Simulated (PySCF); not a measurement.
**C3H4 (propyne) at 6 levels**

Wanted: a comparison of 6 runs (B2PLYP/def2-SVPD, M06-2X/def2-SVPD, PBE/def2-SVPD, SVWN5/def2-SVPD, wB97X/def2-SVPD, CCSD(T)/def2-SVPD) of C3H4 (propyne). The job is set up through a Python script.

Program for the calculation: PySCF 2.14.0.

1 further run of the same task is left out (set aside as unsound or not needed).

**1. The system as given**

The species is C3H4 (7 atoms), meant as a singlet with charge 0. SMILES: `C#CC`. Geometry: relaxed at PBE0-D4/def2-TZVP.

Bond lengths: C1–C2 1.200 Å, C2–C3 1.449 Å, C1–H4 1.064 Å, C3–H5 1.093 Å, C3–H6 1.093 Å, C3–H7 1.093 Å. Angles: C1–C2–C3 180.0°, C2–C1–H4 180.0°, C2–C3–H5 110.9°, C2–C3–H6 110.9°, C2–C3–H7 110.9°, H5–C3–H6 108.0°, H5–C3–H7 108.0°, H6–C3–H7 108.0°.

**2. The energy at B2PLYP/def2-SVPD (run 1)**

Input file input.py:

```python
# C#CC
from pyscf import gto, dft, mp

molecule = gto.M(
    atom='''
C   -1.347190  -0.669570  -0.791960
C   -0.396330  -0.196990  -0.233110
C    0.752130   0.373790   0.442180
H   -2.190260  -1.088470  -1.287720
H    1.261230   1.096880  -0.199350
H    0.449670   0.887820   1.357540
H    1.470770  -0.403460   0.712420
''',
    max_memory=1860,
    spin=0,
    verbose=3,
    basis='def2-svpd',
)

mf = dft.RKS(molecule, xc='0.53*HF + 0.47*B88, 0.73*LYP')
mf.conv_tol = 1e-10
mf.grids.level = 5
mf.kernel()
if not mf.converged:
    mf = mf.newton().run(mf.mo_coeff, mf.mo_occ)

pt = mp.MP2(mf, frozen=3).run()
energy = mf.e_tot + 0.27 * pt.e_corr
print('PT2 part  %.8f' % (0.27 * pt.e_corr))
print('E(%s) = %.9f' % ('B2PLYP', energy))
```

Started as:

```
OMP_NUM_THREADS=1 python input.py
```

The log of the run:

```text
converged SCF energy = -116.304449865948
E(RMP2) = -116.81672252189  E_corr = -0.512272655942321
E(SCS-RMP2) = -116.812300391168  E_corr = -0.507850525219898
PT2 part  -0.13831362
E(B2PLYP) = -116.442763483
```

Run time: 19 s. Hardware: 1 thread of Arm Neoverse N1, shared host; peak memory 0.44 GiB.

**3. A single-point energy at M06-2X/def2-SVPD (run 2)**

Input file calc.py:

```python
from pyscf import gto, dft

mol = gto.M(
    atom='''
C   -1.347190  -0.669570  -0.791960
C   -0.396330  -0.196990  -0.233110
C    0.752130   0.373790   0.442180
H   -2.190260  -1.088470  -1.287720
H    1.261230   1.096880  -0.199350
H    0.449670   0.887820   1.357540
H    1.470770  -0.403460   0.712420
''',
    basis='def2-svpd',
    verbose=4,
    max_memory=1860,
    spin=0,
)

myscf = dft.RKS(mol, xc='m06-2x')
myscf.grids.level = 5
myscf.conv_tol = 1e-10
myscf.kernel()
if not myscf.converged:
    myscf = myscf.newton().run(myscf.mo_coeff, myscf.mo_occ)

e_tot = myscf.e_tot
print('E(%s) = %.9f' % ('M06-2X', e_tot))
```

Started as:

```
OMP_NUM_THREADS=1 python calc.py
```

The log of the run:

```text
PySCF version 2.14.0

[INPUT] num. atoms = 7
[INPUT] num. electrons = 22
[INPUT] charge = 0
[INPUT] spin (= nelec alpha-beta = 2S) = 0
[INPUT] symmetry False subgroup None
[INPUT] Mole.unit = angstrom
[INPUT] Symbol           X                Y                Z      unit          X                Y                Z       unit  Magmom
[INPUT]  1 C     -1.347190000000  -0.669570000000  -0.791960000000 AA   -2.545820137753  -1.265303921225  -1.496587501611 Bohr   0.0
[INPUT]  2 C     -0.396330000000  -0.196990000000  -0.233110000000 AA   -0.748955154949  -0.372257149278  -0.440514056897 Bohr   0.0
[INPUT]  3 C      0.752130000000   0.373790000000   0.442180000000 AA    1.421319710069   0.706360728101   0.835599097760 Bohr   0.0
[INPUT]  4 H     -2.190260000000  -1.088470000000  -1.287720000000 AA   -4.138991541590  -2.056910194805  -2.433438125125 Bohr   0.0
[INPUT]  5 H      1.261230000000   1.096880000000  -0.199350000000 AA    2.383379280085   2.072802791513  -0.376716902932 Bohr   0.0
[INPUT]  6 H      0.449670000000   0.887820000000   1.357540000000 AA    0.849753146433   1.677736647911   2.565378803142 Bohr   0.0
[INPUT]  7 H      1.470770000000  -0.403460000000   0.712420000000 AA    2.779352492227  -0.762428902217   1.346278685663 Bohr   0.0

nuclear repulsion = 58.9453438094766
number of shells = 40
number of NR pGTOs = 130
number of NR cGTOs = 92
basis = def2-svpd
ecp = {}

******** <class 'pyscf.dft.rks.RKS'> ********
method = RKS
initial guess = minao
damping factor = 0
level_shift factor = 0
DIIS = <class 'pyscf.scf.diis.CDIIS'>
diis_start_cycle = 1
diis_space = 8
diis_damp = 0
SCF conv_tol = 1e-10
SCF conv_tol_grad = None
SCF max_cycles = 50
direct_scf = True
direct_scf_tol = 1e-13
XC library pyscf.dft.libxc version 7.0.0
    S. Lehtola, C. Steigemann, M. J.T. Oliveira, and M. A.L. Marques.,  SoftwareX 7, 1–5 (2018)
XC functionals = m06-2x
    Y. Zhao and D. G. Truhlar.,  Theor. Chem. Acc. 120, 215 (2008)
    Y. Zhao and D. G. Truhlar.,  Theor. Chem. Acc. 120, 215 (2008)
radial grids:
    Treutler-Ahlrichs [JCP 102, 346 (1995); DOI:10.1063/1.469408] (M4) radial grids

becke partition: Becke, JCP 88, 2547 (1988); DOI:10.1063/1.454033
pruning grids: <function nwchem_prune>
grids dens level: 5
symmetrized grids: False
atomic radii adjust function: <function treutler_atomic_radii_adjust>
small_rho_cutoff = 0
Set gradient conv threshold to 1e-05
Initial guess from minao.
tot grids = 223096
init E= -116.81556914424
  HOMO = -0.319110383628621  LUMO = 0.00677434638903973  gap/eV = 8.86778
cycle= 1 E= -116.492927511836  delta_E= 0.323  |g|= 0.252  |ddm|=  6.3
  HOMO = -0.291777426575764  LUMO = 0.0383672034213585  gap/eV = 8.98369
cycle= 2 E= -116.504257849484  delta_E= -0.0113  |g|= 0.155  |ddm|= 1.02
  HOMO = -0.335233878975174  LUMO = 0.0379829120939279  gap/eV = 10.15575
cycle= 3 E= -116.510119096109  delta_E= -0.00586  |g|= 0.0567  |ddm|= 0.349
  HOMO = -0.333971728429741  LUMO = 0.0371920592733495  gap/eV = 10.09988
cycle= 4 E= -116.510738619193  delta_E= -0.00062  |g|= 0.0294  |ddm|= 0.0994
  HOMO = -0.330782436108625  LUMO = 0.0377913232824802  gap/eV = 10.02940
cycle= 5 E= -116.510954922435  delta_E= -0.000216  |g|= 0.00224  |ddm|= 0.0693
  HOMO = -0.331003388382851  LUMO = 0.037839896974202  gap/eV = 10.03674
cycle= 6 E= -116.510956101916  delta_E= -1.18e-06  |g|= 0.000793  |ddm|= 0.00907
  HOMO = -0.331012052166598  LUMO = 0.0378229180927643  gap/eV = 10.03651
cycle= 7 E= -116.510956257626  delta_E= -1.56e-07  |g|= 9.09e-05  |ddm|= 0.00152
  HOMO = -0.330994786382363  LUMO = 0.0378236120232809  gap/eV = 10.03606
cycle= 8 E= -116.510956260138  delta_E= -2.51e-09  |g|= 1.24e-05  |ddm|= 0.000314
  HOMO = -0.330995605634733  LUMO = 0.0378240974893065  gap/eV = 10.03610
cycle= 9 E= -116.510956260196  delta_E= -5.85e-11  |g|= 1.9e-06  |ddm|= 7.14e-05
  HOMO = -0.330996092366192  LUMO = 0.0378241218123003  gap/eV = 10.03611
Extra cycle  E= -116.510956260197  delta_E= -5.68e-13  |g|= 1.67e-06  |ddm|= 7.05e-06
converged SCF energy = -116.510956260197
E(M06-2X) = -116.510956260
```

Run time: 40 s. Hardware: 1 thread of Arm Neoverse N1, shared host; peak memory 0.5 GiB.

**4. The energy at PBE/def2-SVPD (run 3)**

Input file input.py:

```python
from pyscf import gto, dft

molecule = gto.M(
    atom='''
C     -2.545820    -1.265304    -1.496588
C     -0.748955    -0.372257    -0.440514
C      1.421320     0.706361     0.835599
H     -4.138992    -2.056910    -2.433438
H      2.383379     2.072803    -0.376717
H      0.849753     1.677737     2.565379
H      2.779352    -0.762429     1.346279
''',
    basis='def2-svpd',
    max_memory=1860,
    verbose=4,
    unit='bohr',
)

mf = dft.RKS(molecule, xc='pbe')
mf.conv_tol = 1e-10
mf.grids.level = 5
mf.kernel()
if not mf.converged:
    mf = mf.newton().run(mf.mo_coeff, mf.mo_occ)

etot = mf.e_tot
print(f'total energy: {etot:.8f} hartree')
```

Started as:

```
OMP_NUM_THREADS=1 python input.py
```

The log of the run:

```text
PySCF version 2.14.0

[... 78 lines left out ...]
converged SCF energy = -116.408771223337
total energy: -116.40877122 hartree
```

Wall time 20 s (1 thread of Arm Neoverse N1, shared host); peak memory 0.44 GiB.

Runs 4 to 5 aren't shown in full; the table further down has their settings and results.

**5. A single-point energy at CCSD(T)/def2-SVPD (run 6)**

Input file input.py:

```python
from pyscf import gto, scf, cc

molecule = gto.M(
    atom='''
C       -1.347190      -0.669570      -0.791960
C       -0.396330      -0.196990      -0.233110
C        0.752130       0.373790       0.442180
H       -2.190260      -1.088470      -1.287720
H        1.261230       1.096880      -0.199350
H        0.449670       0.887820       1.357540
H        1.470770      -0.403460       0.712420
''',
    charge=0,
    verbose=4,
    basis='def2-svpd',
    max_memory=1860,
    spin=0,
)

mf = scf.RHF(molecule)
mf.conv_tol = 1e-10
mf.kernel()
if not mf.converged:
    mf = mf.newton().run(mf.mo_coeff, mf.mo_occ)

mycc = cc.CCSD(mf, frozen=3)
mycc.kernel()
e_t = mycc.ccsd_t()
etot = mycc.e_tot + e_t
print('E = %.10f Eh' % etot)
```

Started as:

```
OMP_NUM_THREADS=1 python input.py
```

The log of the run:

```text
PySCF version 2.14.0

[... 61 lines left out ...]
converged SCF energy = -115.783780271381
[... 1 line left out ...]
******** <class 'pyscf.cc.ccsd.CCSD'> ********
CC2 = 0
CCSD nocc = 8, nmo = 89
frozen orbitals 3
max_cycle = 50
direct = 0
conv_tol = 1e-07
conv_tol_normt = 1e-05
diis_space = 6
diis_start_cycle = 0
diis_start_energy_diff = 1e+09
Init t2, MP2 energy = -116.196485463912  E_corr(MP2) -0.412705192531572
Init E_corr(CCSD) = -0.412705192531587
cycle = 1  E_corr(CCSD) = -0.424840152406801  dE = -0.0121349599  norm(t1,t2) = 0.0509536
cycle = 2  E_corr(CCSD) = -0.436794099105164  dE = -0.0119539467  norm(t1,t2) = 0.0180128
cycle = 3  E_corr(CCSD) = -0.43889910513229  dE = -0.00210500603  norm(t1,t2) = 0.00770612
cycle = 4  E_corr(CCSD) = -0.440415881116604  dE = -0.00151677598  norm(t1,t2) = 0.00322317
cycle = 5  E_corr(CCSD) = -0.440346388865921  dE = 6.94922507e-05  norm(t1,t2) = 0.000873494
cycle = 6  E_corr(CCSD) = -0.440304925887122  dE = 4.14629788e-05  norm(t1,t2) = 0.000201709
cycle = 7  E_corr(CCSD) = -0.440316569555579  dE = -1.16436685e-05  norm(t1,t2) = 6.42914e-05
cycle = 8  E_corr(CCSD) = -0.440319491270971  dE = -2.92171539e-06  norm(t1,t2) = 1.62843e-05
cycle = 9  E_corr(CCSD) = -0.440318925925037  dE = 5.65345934e-07  norm(t1,t2) = 5.66971e-06
cycle = 10  E_corr(CCSD) = -0.440318934296393  dE = -8.37135589e-09  norm(t1,t2) = 1.55568e-06
CCSD converged
E(CCSD) = -116.224099205677  E_corr = -0.4403189342963928
CCSD(T) correction = -0.0178503998532885
E = -116.2419496055 Eh
```

Wall time 32 s (1 thread of Arm Neoverse N1, shared host); peak memory 0.48 GiB.

**6. The series**

| run | level | frozen core orbitals | integration grid | energy (Eh) | dipole moment (D) of the reference | HOMO energy (eV) | LUMO energy (eV) | wall time |
| --- | --- | --- | --- | --- | --- | --- | --- | --- |
| 1 | B2PLYP/def2-SVPD | 3 | 5 | -116.442763 | 0.77 | -8.77 | 1.40 | 19 s |
| 2 | M06-2X/def2-SVPD | – | 5 | -116.510956 | 0.78 | -9.01 | 1.03 | 40 s |
| 3 | PBE/def2-SVPD | – | 5 | -116.408771 | 0.84 | -6.50 | 0.18 | 20 s |
| 4 | SVWN5/def2-SVPD | – | 5 | -115.466160 | 0.90 | -6.65 | 0.07 | 14 s |
| 5 | wB97X/def2-SVPD | – | 5 | -116.535531 | 0.80 | -10.20 | 2.60 | 27 s |
| 6 | CCSD(T)/def2-SVPD | 3 | – | -116.241950 | 0.74 | -10.54 | 2.60 | 32 s |

**7. Outcome**

| quantity | value |
| --- | --- |
| run 6: total energy | -116.24195 Eh |
| run 6: dipole moment (Hartree–Fock density) | 0.74 D |
| run 6: HOMO energy (Hartree–Fock orbitals) | -10.54 eV |
| run 6: LUMO energy (Hartree–Fock orbitals) | 2.60 eV |
| run 6: HOMO–LUMO gap (Hartree–Fock orbitals) | 13.14 eV |
| run 6: correlation energy (3 core orbitals frozen) | -458.2 mEh |
| run 6: (T) correction | -17.85 mEh |
| run 6: T1 diagnostic | 0.011 |

Over runs 1, 2, 3, 4, 5 the dipole moment (its size) runs from 0.77 D (B2PLYP/def2-SVPD) to 0.90 D (SVWN5/def2-SVPD). A double hybrid's value is that of its SCF part. Over runs 1, 2, 3, 4, 5 the HOMO–LUMO gap runs from 6.68 eV (PBE/def2-SVPD) to 12.80 eV (wB97X/def2-SVPD). Totals of different functionals can't be ranked against each other. All runs together took 2.5 min, the longest 40 s.
